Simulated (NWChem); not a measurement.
**N2O (nitrous oxide): PBE0/def2-TZVP**

We compute the polarisability of N2O (nitrous oxide). 

Program for the calculation: NWChem 7.3.0.

3 further runs of the same task are left out: 3 set aside as unsound or not needed.

## 1. The system as given

The species is N2O (3 atoms), meant as a singlet with charge 0. As SMILES, `N#[N+][O-]`. Geometry: relaxed at PBE0-D4/def2-TZVP.

Bond lengths: N1–N2 1.118 Å, N2–O3 1.174 Å. Angles: N1–N2–O3 180.0°.

## 2. The polarisability at PBE0/def2-TZVP

Input file input.nw:

```
START input
memory stack 880 mb heap 220 mb global 1100 mb
GEOMETRY units angstroms noautosym nocenter noautoz
 N    -0.511700    1.001300   -0.167900
 N    -0.008400    0.016500   -0.002800
 O     0.520100   -1.017800    0.170700
END
BASIS spherical bse
 * library def2-TZVP
END
DFT
 xc pbe0
 grid fine
 convergence energy 1e-05
 maxiter 100
 mulliken
 print low
END
PROPERTY
 response 1 0
END
TASK dft property
```

On the command line:

```bash
$ nwchem input.nw > input.out
```

What values should one expect? Wanted: total energy; mean static polarisability.

Answer, from the run:

Level: PBE0/def2-TZVP.

```
                  quantity          value
              total energy  -184.54552 Eh
mean static polarisability     16.8 bohr³
```

**Reading.** The measured mean polarisability is 20.2 bohr³ (NIST CCCBDB); the computed value is 3.4 bohr³ (17 %) too low.

**Sources of the measured values.**

NIST CCCBDB quotes, for the gas: mean polarisability 20.23 bohr³.

Run time: the NWChem run behind this (3 atoms in its input) took 29 s of wall time on one thread of Intel Xeon Platinum 8488C (Sapphire Rapids). The host was shared with other jobs, which can slow a run.
